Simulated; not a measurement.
Data:

InN:
```yaml
crystal:
  lattice:
    - [3.58085, 0.00000, 0.00000]
    - [-1.79043, 3.10111, 0.00000]
    - [0.00000, 0.00000, 5.78815]
  atoms:
    - { symbol: In, position: [0.66667, 0.33333, 0.50062] }
    - { symbol: In, position: [0.33333, 0.66667, 0.00062] }
    - { symbol: N, position: [0.66667, 0.33333, 0.87938] }
    - { symbol: N, position: [0.33333, 0.66667, 0.37938] }
```

This is the PBE-relaxed structure.

All from DFT-PBE with PAW potentials, unless another level is named. Estimate the electronic character.

no gap, with almost no states at the Fermi level (zero-gap or semimetallic).

And the formation energy from the elements (no fitted shifts)?

0.13 eV/atom.

Space group P6_3mc (wurtzite). Symmetry was held in the PBE relaxation. The measured gap is 0.77 eV (E0, Γ; static lattice; as given in arXiv:2302.06325), which this level misses. The references are the lowest solids computed at this level, not always the standard phases (solids in place of the gases). Spin–orbit coupling is left out wherever it is not named.

Potentials: the earlier of the program's two PAW sets.
